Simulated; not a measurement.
HfB₂ in space group P6/mmm (No. 191; Hf on 1a, B on 2d), DFT-PBEsol with PAW potentials, all energies at zero smearing, with the estimated change up to a 700 eV cutoff added, with one set of potentials and settings (totals compare only within such a set). Cell of 3 atoms (1 Hf, 2 B): -15906.610 eV.

```json
[
 {"element": "Hf", "reference phase": "P6_3/mmc, 2 atoms in the cell", "E (eV/atom)": "-15598.0268"},
 {"element": "B", "reference phase": "R-3m, 12 atoms in the cell", "E (eV/atom)": "-152.6698"}
]
```

Formation energy per atom, worked out: (-15906.610 − 1×(-15598.0268) − 2×(-152.6698))/3 = -1.081 eV/atom (-104 kJ per mol of atoms), at 0 K, without zero-point energy or fitted corrections.

Measured, for comparison: ΔH_f (eV/atom) -1.14 [room temperature; 298 K; as given in Amanda Wang, Ryan Kingsbury, Matthew McDermott et al., Scientific Reports (2021), doi:10.1038/s41598-021-94550-5] against -1.08. The calculation is for a static lattice.

Symmetry was held in the PBEsol relaxation; of distortions, only those at the zone centre were tested. The run is not spin-polarised. The references are the lowest solids computed at this level, not always the standard phases. Scalar-relativistic: spin–orbit coupling is off unless named, which matters more the heavier the elements.

Potentials: the later of the program's two PAW sets.
